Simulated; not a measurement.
Rock-salt YN was calculated with PBEsol (plane waves, PAW).

Run with plane-wave cutoff 500 eV, 14×14×14 k mesh, Fermi–Dirac smearing 0.05 eV, scalar-relativistic PAW data made under PBE.

Computed at the level's own relaxed cell.

Problem. Estimate the volume per atom, lattice constant a and band gap that the calculation returns.

Solution. 
- volume per atom: 14.31 Å³/atom
- lattice constant a: 4.856 Å
- band gap: 0.08 eV (under three smearing widths, so not firm)

Measured, for comparison: equilibrium volume per atom 14.5 Å³/atom, lattice constant a 4.877 Å (temperature not stated, no zero-point or thermal correction; as tabulated in Soto et al. (2007), arXiv:cond-mat/0703568). Computed (rounded) less measured: equilibrium volume per atom -1.3 %, lattice constant a -0.4 %. A static lattice is as a rule a little smaller and stiffer than an uncorrected measurement, which can account for part of this.

Spin–orbit coupling is not included.

The computed numbers hold no vibrational or temperature effects.

It cost about 19 core-seconds (a rough figure) of CPU time.

The program is a first-principles code.
